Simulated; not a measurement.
# BSiHO (triplet): PBE-QIDH, RPA-PBE over a scan of the distance O2–Si3, cc-pVDZ, part 2 of 2

Gaussian basis; cc-pVDZ, all electrons in the functionals, frozen cores in the correlation of double hybrids and RPA. Earlier steps stand in the parts before.

### 14 RPA-PBE, 1.506 Å

The input, in.yaml:

```yaml
crystal:
  periodic: [false, false, false]
  atoms:
    - {symbol: B, position_ang: [0.000012, -0.288289, 0.817860]}
    - {symbol: O, position_ang: [-0.000018, -0.170305, -0.478032]}
    - {symbol: Si, position_ang: [0.000001, -0.118825, -1.983152]}
    - {symbol: H, position_ang: [0.000004, 0.577418, 1.643323]}
basis:
  gaussian: {orbitals: cc-pVDZ}
magnetization: {spin_polarized: true, initial_magnetization: 2}
hamiltonian: {xc: {name: PBE}}
correlation: {method: rpa, electrons: outside_noble_gas}
```

Command:

```sh
dft run in.yaml --threads 1 --pin off --events-out ev --progress --plain --max-ram 2393MiB
```

Output, cut to the lines that bear on the results:

```text
Functional definition: PBE
  name "PBE"
  cite "Perdew, Burke & Ernzerhof, Phys. Rev. Lett. 77, 3865 (1996) doi:10.1103/PhysRevLett.77.3865"
  parent pbe
[...]
487 factors; integrals over basis functions are off by at most 8.9e-4 eV
[...]
mean field -10607.11243672 eV, -389.8041922903 hartree, gradient 3.0e-6 eV, S^2 2.012584; 6 other end points of the search recorded, 0 dependent functions left out
7 core orbitals not correlated: weight in the atoms' cores, before any rotation towards them, 1.000 or more for the frozen orbitals, at most 0.000 for the correlated occupied ones
reference -10583.81134673 eV, -388.9478930272 hartree; 8, 6 occupied and 36, 38 virtual orbitals, 487 factors
Total energy: -10598.30382930 eV, -389.4804819385 hartree
```

Wall time 12 s (1 thread of Intel Xeon at 2.50GHz, shared host).

From the report: ⟨S²⟩ of the determinant 2.013 (pure triplet: 2.00).

### 15 RPA-PBE, 1.661 Å

The input, in.yaml:

```yaml
crystal:
  periodic: [false, false, false]
  atoms:
    - {symbol: B, position_ang: [0.000012, -0.289616, 0.856663]}
    - {symbol: O, position_ang: [-0.000018, -0.171632, -0.439229]}
    - {symbol: Si, position_ang: [0.000003, -0.114843, -2.099559]}
    - {symbol: H, position_ang: [0.000004, 0.576091, 1.682126]}
basis:
  gaussian: {orbitals: cc-pVDZ}
magnetization: {spin_polarized: true, initial_magnetization: 2}
hamiltonian: {xc: {name: PBE}}
correlation: {method: rpa, electrons: outside_noble_gas}
```

Same command.

Output, cut to the lines that bear on the results:

```text
Functional definition: PBE
  name "PBE"
  cite "Perdew, Burke & Ernzerhof, Phys. Rev. Lett. 77, 3865 (1996) doi:10.1103/PhysRevLett.77.3865"
  parent pbe
[...]
487 factors; integrals over basis functions are off by at most 9.0e-4 eV
[...]
mean field -10607.85339060 eV, -389.8314218432 hartree, gradient 4.9e-6 eV, S^2 2.015024; 2 other end points of the search recorded, 0 dependent functions left out
7 core orbitals not correlated: weight in the atoms' cores, before any rotation towards them, 1.000 or more for the frozen orbitals, at most 0.000 for the correlated occupied ones
reference -10584.36116024 eV, -388.9680983011 hartree; 8, 6 occupied and 36, 38 virtual orbitals, 487 factors
Total energy: -10599.11212041 eV, -389.5101860888 hartree
```

Run time: 6 s. Hardware: 1 thread of Intel Xeon at 2.50GHz, shared host.

From the report: ⟨S²⟩ of the determinant 2.015 (pure triplet: 2.00).

### 16 RPA-PBE, 1.834 Å

The input, in.yaml:

```yaml
crystal:
  periodic: [false, false, false]
  atoms:
    - {symbol: B, position_ang: [0.000011, -0.291092, 0.899812]}
    - {symbol: O, position_ang: [-0.000019, -0.173108, -0.396080]}
    - {symbol: Si, position_ang: [0.000004, -0.110415, -2.229008]}
    - {symbol: H, position_ang: [0.000003, 0.574615, 1.725275]}
basis:
  gaussian: {orbitals: cc-pVDZ}
magnetization: {spin_polarized: true, initial_magnetization: 2}
hamiltonian: {xc: {name: PBE}}
correlation: {method: rpa, electrons: outside_noble_gas}
```

Same command.

Output, cut to the lines that bear on the results:

```text
Functional definition: PBE
  name "PBE"
  cite "Perdew, Burke & Ernzerhof, Phys. Rev. Lett. 77, 3865 (1996) doi:10.1103/PhysRevLett.77.3865"
  parent pbe
[...]
488 factors; integrals over basis functions are off by at most 9.0e-4 eV
[...]
mean field -10607.89949396 eV, -389.8331161104 hartree, gradient 6.8e-6 eV, S^2 2.016955; 4 other end points of the search recorded, 0 dependent functions left out
7 core orbitals not correlated: weight in the atoms' cores, before any rotation towards them, 1.000 or more for the frozen orbitals, at most 0.000 for the correlated occupied ones
reference -10584.22530269 eV, -388.9631056282 hartree; 8, 6 occupied and 36, 38 virtual orbitals, 488 factors
Total energy: -10599.24742164 eV, -389.5151583175 hartree
```

Wall time 6 s (1 thread of Intel Xeon at 2.50GHz, shared host).

From the report: ⟨S²⟩ of the determinant 2.017 (pure triplet: 2.00).

From 1.661 Å: -0.135 eV.

### 17 RPA-PBE, 2.017 Å

The input, in.yaml:

```yaml
crystal:
  periodic: [false, false, false]
  atoms:
    - {symbol: B, position_ang: [0.000011, -0.292656, 0.945536]}
    - {symbol: O, position_ang: [-0.000019, -0.174672, -0.350356]}
    - {symbol: Si, position_ang: [0.000006, -0.105724, -2.366178]}
    - {symbol: H, position_ang: [0.000003, 0.573051, 1.770999]}
basis:
  gaussian: {orbitals: cc-pVDZ}
magnetization: {spin_polarized: true, initial_magnetization: 2}
hamiltonian: {xc: {name: PBE}}
correlation: {method: rpa, electrons: outside_noble_gas}
```

The command is unchanged.

Output, cut to the lines that bear on the results:

```text
Functional definition: PBE
  name "PBE"
  cite "Perdew, Burke & Ernzerhof, Phys. Rev. Lett. 77, 3865 (1996) doi:10.1103/PhysRevLett.77.3865"
  parent pbe
[...]
488 factors; integrals over basis functions are off by at most 9.0e-4 eV
[...]
mean field -10607.64244005 eV, -389.8236695535 hartree, gradient 1.4e-6 eV, S^2 2.017198; 2 other end points of the search recorded, 0 dependent functions left out
7 core orbitals not correlated: weight in the atoms' cores, before any rotation towards them, 1.000 or more for the frozen orbitals, at most 0.000 for the correlated occupied ones
reference -10583.85672283 eV, -388.9495605684 hartree; 8, 6 occupied and 36, 38 virtual orbitals, 488 factors
Total energy: -10599.09898856 eV, -389.5097035024 hartree
```

It took 6.5 s on 1 thread of Intel Xeon at 2.50GHz, shared host.

From the report: ⟨S²⟩ of the determinant 2.017 (pure triplet: 2.00).

From 1.661 Å: +0.013 eV.

### 18 RPA-PBE, 2.292 Å

The input, in.yaml:

```yaml
crystal:
  periodic: [false, false, false]
  atoms:
    - {symbol: B, position_ang: [0.000010, -0.295006, 1.014245]}
    - {symbol: O, position_ang: [-0.000020, -0.177022, -0.281647]}
    - {symbol: Si, position_ang: [0.000009, -0.098673, -2.572307]}
    - {symbol: H, position_ang: [0.000002, 0.570701, 1.839708]}
basis:
  gaussian: {orbitals: cc-pVDZ}
magnetization: {spin_polarized: true, initial_magnetization: 2}
hamiltonian: {xc: {name: PBE}}
correlation: {method: rpa, electrons: outside_noble_gas}
```

Launched as before.

Output, cut to the lines that bear on the results:

```text
Functional definition: PBE
  name "PBE"
  cite "Perdew, Burke & Ernzerhof, Phys. Rev. Lett. 77, 3865 (1996) doi:10.1103/PhysRevLett.77.3865"
  parent pbe
[...]
488 factors; integrals over basis functions are off by at most 9.0e-4 eV
[...]
mean field -10607.19101878 eV, -389.8070801277 hartree, gradient 7.6e-6 eV, S^2 2.013610; 5 other end points of the search recorded, 0 dependent functions left out
7 core orbitals not correlated: weight in the atoms' cores, before any rotation towards them, 1.000 or more for the frozen orbitals, at most 0.000 for the correlated occupied ones
reference -10583.47999725 eV, -388.9357161587 hartree; 8, 6 occupied and 36, 38 virtual orbitals, 488 factors
Total energy: -10598.82470611 eV, -389.4996238081 hartree
```

It took 6.5 s on 1 thread of Intel Xeon at 2.50GHz, shared host.

From the report: ⟨S²⟩ of the determinant 2.014 (pure triplet: 2.00).

From 1.661 Å: +0.287 eV.

### 19 RPA-PBE, 2.722 Å

The input, in.yaml:

```yaml
crystal:
  periodic: [false, false, false]
  atoms:
    - {symbol: B, position_ang: [0.000008, -0.298681, 1.121683]}
    - {symbol: O, position_ang: [-0.000022, -0.180697, -0.174209]}
    - {symbol: Si, position_ang: [0.000013, -0.087649, -2.894619]}
    - {symbol: H, position_ang: [0.000000, 0.567026, 1.947146]}
basis:
  gaussian: {orbitals: cc-pVDZ}
magnetization: {spin_polarized: true, initial_magnetization: 2}
hamiltonian: {xc: {name: PBE}}
correlation: {method: rpa, electrons: outside_noble_gas}
```

The command is unchanged.

Output, cut to the lines that bear on the results:

```text
Functional definition: PBE
  name "PBE"
  cite "Perdew, Burke & Ernzerhof, Phys. Rev. Lett. 77, 3865 (1996) doi:10.1103/PhysRevLett.77.3865"
  parent pbe
[...]
487 factors; integrals over basis functions are off by at most 9.1e-4 eV
[...]
mean field -10606.72929059 eV, -389.7901119298 hartree, gradient 6.4e-6 eV, S^2 2.006305; 8 other end points of the search recorded, 0 dependent functions left out
7 core orbitals not correlated: weight in the atoms' cores, before any rotation towards them, 1.000 or more for the frozen orbitals, at most 0.000 for the correlated occupied ones
reference -10583.48750605 eV, -388.9359921019 hartree; 8, 6 occupied and 36, 38 virtual orbitals, 487 factors
Total energy: -10598.62916024 eV, -389.4924376301 hartree
```

Run time: 9.5 s. Hardware: 1 thread of Intel Xeon at 2.50GHz, shared host.

From the report: ⟨S²⟩ of the determinant 2.006 (pure triplet: 2.00).

From 1.661 Å: +0.483 eV.

### 20 RPA-PBE, 3.038 Å

The input, in.yaml:

```yaml
crystal:
  periodic: [false, false, false]
  atoms:
    - {symbol: B, position_ang: [0.000007, -0.301381, 1.200636]}
    - {symbol: O, position_ang: [-0.000023, -0.183397, -0.095256]}
    - {symbol: Si, position_ang: [0.000016, -0.079548, -3.131480]}
    - {symbol: H, position_ang: [-0.000001, 0.564326, 2.026099]}
basis:
  gaussian: {orbitals: cc-pVDZ}
magnetization: {spin_polarized: true, initial_magnetization: 2}
hamiltonian: {xc: {name: PBE}}
correlation: {method: rpa, electrons: outside_noble_gas}
```

The command is unchanged.

Output, cut to the lines that bear on the results:

```text
Functional definition: PBE
  name "PBE"
  cite "Perdew, Burke & Ernzerhof, Phys. Rev. Lett. 77, 3865 (1996) doi:10.1103/PhysRevLett.77.3865"
  parent pbe
[...]
487 factors; integrals over basis functions are off by at most 9.1e-4 eV
[...]
mean field -10606.55507560 eV, -389.7837096469 hartree, gradient 7.1e-6 eV, S^2 2.003979; 10 other end points of the search recorded, 0 dependent functions left out
7 core orbitals not correlated: weight in the atoms' cores, before any rotation towards them, 1.000 or more for the frozen orbitals, at most 0.000 for the correlated occupied ones
reference -10583.63013082 eV, -388.9412334657 hartree; 8, 6 occupied and 36, 38 virtual orbitals, 487 factors
Total energy: -10598.61874659 eV, -389.4920549353 hartree
```

Run time: 11 s. Hardware: 1 thread of Intel Xeon at 2.50GHz, shared host.

From the report: ⟨S²⟩ of the determinant 2.004 (pure triplet: 2.00).

From 1.661 Å: +0.493 eV.

### 21 RPA-PBE, 3.714 Å

The input, in.yaml:

```yaml
crystal:
  periodic: [false, false, false]
  atoms:
    - {symbol: B, position_ang: [0.000005, -0.307158, 1.369538]}
    - {symbol: O, position_ang: [-0.000025, -0.189174, 0.073646]}
    - {symbol: Si, position_ang: [0.000022, -0.062217, -3.638184]}
    - {symbol: H, position_ang: [-0.000003, 0.558549, 2.195001]}
basis:
  gaussian: {orbitals: cc-pVDZ}
magnetization: {spin_polarized: true, initial_magnetization: 2}
hamiltonian: {xc: {name: PBE}}
correlation: {method: rpa, electrons: outside_noble_gas}
```

Launched as before.

Output, cut to the lines that bear on the results:

```text
Functional definition: PBE
  name "PBE"
  cite "Perdew, Burke & Ernzerhof, Phys. Rev. Lett. 77, 3865 (1996) doi:10.1103/PhysRevLett.77.3865"
  parent pbe
[...]
487 factors; integrals over basis functions are off by at most 9.1e-4 eV
[...]
mean field -10606.38334608 eV, -389.7773987035 hartree, gradient 2.6e-6 eV, S^2 2.003226; 9 other end points of the search recorded, 0 dependent functions left out
7 core orbitals not correlated: weight in the atoms' cores, before any rotation towards them, 1.000 or more for the frozen orbitals, at most 0.000 for the correlated occupied ones
reference -10583.73599834 eV, -388.9451240249 hartree; 8, 6 occupied and 36, 38 virtual orbitals, 487 factors
Total energy: -10598.65128201 eV, -389.4932505898 hartree
```

It took 13 s on 1 thread of Intel Xeon at 2.50GHz, shared host.

From the report: ⟨S²⟩ of the determinant 2.003 (pure triplet: 2.00).

From 1.661 Å: +0.461 eV.

### 22 RPA-PBE, 4.467 Å

The input, in.yaml:

```yaml
crystal:
  periodic: [false, false, false]
  atoms:
    - {symbol: B, position_ang: [0.000003, -0.313593, 1.557678]}
    - {symbol: O, position_ang: [-0.000027, -0.195609, 0.261786]}
    - {symbol: Si, position_ang: [0.000029, -0.042912, -4.202604]}
    - {symbol: H, position_ang: [-0.000005, 0.552114, 2.383141]}
basis:
  gaussian: {orbitals: cc-pVDZ}
magnetization: {spin_polarized: true, initial_magnetization: 2}
hamiltonian: {xc: {name: PBE}}
correlation: {method: rpa, electrons: outside_noble_gas}
```

Same command.

Output, cut to the lines that bear on the results:

```text
Functional definition: PBE
  name "PBE"
  cite "Perdew, Burke & Ernzerhof, Phys. Rev. Lett. 77, 3865 (1996) doi:10.1103/PhysRevLett.77.3865"
  parent pbe
[...]
487 factors; integrals over basis functions are off by at most 9.1e-4 eV
[...]
mean field -10606.30955607 eV, -389.7746869707 hartree, gradient 9.5e-8 eV, S^2 2.003174; 9 other end points of the search recorded, 0 dependent functions left out
7 core orbitals not correlated: weight in the atoms' cores, before any rotation towards them, 1.000 or more for the frozen orbitals, at most 0.000 for the correlated occupied ones
reference -10583.70506003 eV, -388.9439870631 hartree; 8, 6 occupied and 36, 38 virtual orbitals, 487 factors
Total energy: -10598.63091851 eV, -389.4925022450 hartree
```

Run time: 17 s. Hardware: 1 thread of Intel Xeon at 2.50GHz, shared host.

From the report: ⟨S²⟩ of the determinant 2.003 (pure triplet: 2.00).

From 1.661 Å: +0.481 eV.

### 23 RPA-PBE, 5.545 Å

The input, in.yaml:

```yaml
crystal:
  periodic: [false, false, false]
  atoms:
    - {symbol: B, position_ang: [-0.000001, -0.322806, 1.827020]}
    - {symbol: O, position_ang: [-0.000031, -0.204822, 0.531128]}
    - {symbol: Si, position_ang: [0.000040, -0.015274, -5.010631]}
    - {symbol: H, position_ang: [-0.000009, 0.542901, 2.652483]}
basis:
  gaussian: {orbitals: cc-pVDZ}
magnetization: {spin_polarized: true, initial_magnetization: 2}
hamiltonian: {xc: {name: PBE}}
correlation: {method: rpa, electrons: outside_noble_gas}
```

The command is unchanged.

Output, cut to the lines that bear on the results:

```text
Functional definition: PBE
  name "PBE"
  cite "Perdew, Burke & Ernzerhof, Phys. Rev. Lett. 77, 3865 (1996) doi:10.1103/PhysRevLett.77.3865"
  parent pbe
[...]
487 factors; integrals over basis functions are off by at most 9.1e-4 eV
[...]
mean field -10606.28169872 eV, -389.7736632319 hartree, gradient 1.8e-8 eV, S^2 2.003174; 7 other end points of the search recorded, 0 dependent functions left out
7 core orbitals not correlated: weight in the atoms' cores, before any rotation towards them, 1.000 or more for the frozen orbitals, at most 0.000 for the correlated occupied ones
reference -10583.67959717 eV, -388.9430513201 hartree; 8, 6 occupied and 36, 38 virtual orbitals, 487 factors
Total energy: -10598.61620826 eV, -389.4919616533 hartree
```

Wall time 17 s (1 thread of Intel Xeon at 2.50GHz, shared host).

From the report: ⟨S²⟩ of the determinant 2.003 (pure triplet: 2.00).

From 1.661 Å: +0.496 eV.

### 24 Against the wave-function levels

The yardstick is UCCSDT(Q), where the cluster series has nearly closed. It comes from earlier runs at the same points. Energies in eV, counted from 1.661 Å; blanks weren't run or aren't comparable.

| level | 1.317 Å | 1.506 Å | 1.661 Å | 1.834 Å | 2.017 Å | 2.292 Å | 2.722 Å | 3.038 Å | 3.714 Å | 4.467 Å | 5.545 Å |
| --- | --- | --- | --- | --- | --- | --- | --- | --- | --- | --- | --- |
| UCCSDT(Q) | 4.033 | 0.738 | 0.000 | 0.006 |  | 0.363 | 0.434 | 0.492 |  |  | 0.705 |
| PBE-QIDH | 3.791 | 0.639 | 0.000 | 0.121 | 0.479 | 0.742 | 0.907 | 1.001 | 1.131 | 1.195 | 1.222 |
| RPA-PBE | 4.095 | 0.808 | 0.000 | -0.135 | 0.013 | 0.287 | 0.483 | 0.493 | 0.461 | 0.481 | 0.496 |

Largest miss and mean time a point (UCCSDT(Q) took 6.2 min a point; shared hosts):

| level | largest miss (eV) | where | time a point |
| --- | --- | --- | --- |
| PBE-QIDH | +0.517 | 5.545 Å | 10 s |
| RPA-PBE | -0.209 | 5.545 Å | 10 s |

### 25 Results

This closing draws on all 2 parts.

| quantity | value |
| --- | --- |
| span of the UCCSDT(Q) curve (points where it is known) | 4.033 eV |
| largest miss, PBE-QIDH | +0.517 eV (5.545 Å) |
| largest miss, RPA-PBE | -0.209 eV (5.545 Å) |

In words: Misses are known at 7 of 10 points at best, and only functionals with that many are ranked. Of the functionals, RPA-PBE keep the smallest largest miss at the points compared (at most 0.209 eV) and PBE-QIDH strays most (0.517 eV, at 5.545 Å). Functionals and the yardstick converge differently with the basis, so part of each miss in cc-pVDZ is the basis.
